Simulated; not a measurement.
Ladder of methods for the Born effective charge (magnitude) of 3C-SiC

Reference value: 2.70 e (measured, temperature not stated, not corrected to a static lattice, magnitude; as tabulated in Wang et al. (1996), arXiv:mtrl-th/9510002).

| level (code) | value (e) | cell (Å³/atom) | difference (%) |
|---|---|---|---|
| LDA | 2.73 | 10.14 | +1.1 |
| PBE | 2.70 | 10.50 | 0.0 |
| PBEsol | 2.72 | 10.34 | +0.7 |
| revPBE | 2.69 | 10.62 | -0.4 |
| RPBE | 2.69 | 10.66 | -0.4 |
| PBE-D3(BJ) | 2.72 | 10.28 | +0.7 |
| r²SCAN | 2.72 | 10.33 | +0.7 |

Any of these levels can be the nearest once the reference is moved by up to 3.0 % (a margin picked here for doubts on the reference and the settings, and for temperature and zero-point motion) and values within 1.0 % count as equal. Within 10 %: LDA, PBE, PBEsol, revPBE, RPBE, PBE-D3(BJ), r²SCAN.

The reference isn't brought to a static lattice, while the calculations are for one, so the differences are not the levels' errors alone.  Each level is taken at its own relaxed cell. Cutoffs and k meshes differ between the levels. The program's density-functional and Hartree–Fock values are scalar-relativistic unless marked +SOC, with PAW data made under PBE.

Differences are worked out from the printed values.

The program is a first-principles code.
